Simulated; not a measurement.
Species: acetaldehyde, C$_{2}$H$_{4}$O (charge 0, singlet). SMILES: CC=O
Coordinates optimised at B3LYP-D3(BJ)/def2-TZVP:
```
C
H 1 1.0882
H 1 1.0940 2 110.16
H 1 1.0940 2 110.16 3 -117.38
C 1 1.5004 2 110.92 4 -121.31
O 5 1.2031 1 124.76 2 0.00
H 5 1.1115 6 120.23 1 180.00
```
Charge 0, spin multiplicity 1.

B3LYP/STO-3G beside other levels, property by property. Conventions: no spin-orbit coupling; open shells spin-unrestricted; frozen cores in correlated levels; 6-311+G** with 5d; atomisation electronic, to ground-state atoms; non-relativistic; dispersion terms only where a functional's name holds one; 6-31G* and kin with 6d, 5d where marked. CBS(X,Y): correlation extrapolated as X^-3; Hartree-Fock from the larger set. [CCSD(T)-MP2]/basis is that difference in the basis named. Ab initio and DFT rows: single points at B3LYP-D3(BJ) geometries, with unscaled harmonic terms from B3LYP/6-31G* at its own minima, enthalpies of formation by atomisation with measured atoms.

Measured values: Active Thermochemical Tables 1.112 (ions: stationary electron), as tabulated in the package chemicals; Active Thermochemical Tables 1.112 (ions: stationary electron), as tabulated in the package chemicals; G2/97 table in ASE (Curtiss et al.); NIST CCCBDB, as tabulated in the package chemicals; they hold spin-orbit and core effects, anharmonicity. Coupled cluster is a level with limits of its own, used here on species with T1 under 0.025 (0.045 for open shells) and stable references: (a) RI-MP2/CBS(aug-cc-pVTZ,aug-cc-pVQZ)+[CCSD(T)-MP2]/aug-cc-pVTZ; (b) RI-MP2/CBS(cc-pVTZ,cc-pVQZ)+[CCSD(T)-MP2]/cc-pVTZ.

```json
[
 {"property": "size of the dipole moment (D)", "B3LYP/STO-3G": "1.62", "PBE/6-31G*": "2.49", "B3LYP/6-31G*": "2.62", "B3LYP/6-311+G**": "2.94", "to compare with": "2.69 measured"},
 {"property": "proton affinity at O (heteroatom site), enthalpy at 298 K, to CC=[OH+] (kcal/mol)", "B3LYP/STO-3G": "221.6", "PBE/6-31G*": "185.1", "B3LYP/6-31G*": "185.3", "B3LYP/6-311+G**": "183.9", "to compare with": "184.3 coupled cluster (b)"},
 {"property": "enthalpy of formation at 298 K (kcal/mol)", "B3LYP/STO-3G": "-115.7", "PBE/6-31G*": "-58.3", "B3LYP/6-31G*": "-37.0", "B3LYP/6-311+G**": "-32.9", "to compare with": "-39.5 measured"},
 {"property": "atomisation energy (kcal/mol)", "B3LYP/STO-3G": "753.6", "PBE/6-31G*": "696.3", "B3LYP/6-31G*": "675.0", "B3LYP/6-311+G**": "670.9", "to compare with": "676.5 coupled cluster (a)"},
 {"property": "C-H bond dissociation enthalpy at 298 K, to C[C]=O + H atom (kcal/mol)", "B3LYP/STO-3G": "105.8", "PBE/6-31G*": "86.2", "B3LYP/6-31G*": "88.0", "B3LYP/6-311+G**": "86.7", "to compare with": "89.3 measured"},
 {"property": "C-C bond dissociation enthalpy at 298 K, to [CH]=O (CHO) + [CH3] (CH3) (kcal/mol)", "B3LYP/STO-3G": "96.7", "PBE/6-31G*": "87.1", "B3LYP/6-31G*": "82.7", "B3LYP/6-311+G**": "78.9", "to compare with": "84.5 measured"}
]
```

As the rows show:
- size of the dipole moment: B3LYP/STO-3G lies 1.07 D below the measured value.
- proton affinity at O (heteroatom site), enthalpy at 298 K, to CC=[OH+]: B3LYP/STO-3G lies 37.3 kcal/mol above coupled cluster.
- enthalpy of formation at 298 K: B3LYP/STO-3G lies 76.2 kcal/mol below the measured value.
- atomisation energy: B3LYP/STO-3G lies 77.1 kcal/mol above coupled cluster.
- C-H bond dissociation enthalpy at 298 K, to C[C]=O + H atom: B3LYP/STO-3G lies 16.5 kcal/mol above the measured value.
- C-C bond dissociation enthalpy at 298 K, to [CH]=O (CHO) + [CH3] (CH3): B3LYP/STO-3G lies 12.2 kcal/mol above the measured value.

The properties are those with a value to compare with, at most eight drawn at random. No case is left out for the size of its miss. Left out are saddle points of the reference geometry, anions that the best level run finds unbound, excited spin states, species near biochemistry, cases with under five habitual levels, runs that failed or whose electronic state is in doubt, and table entries that another table contradicts.
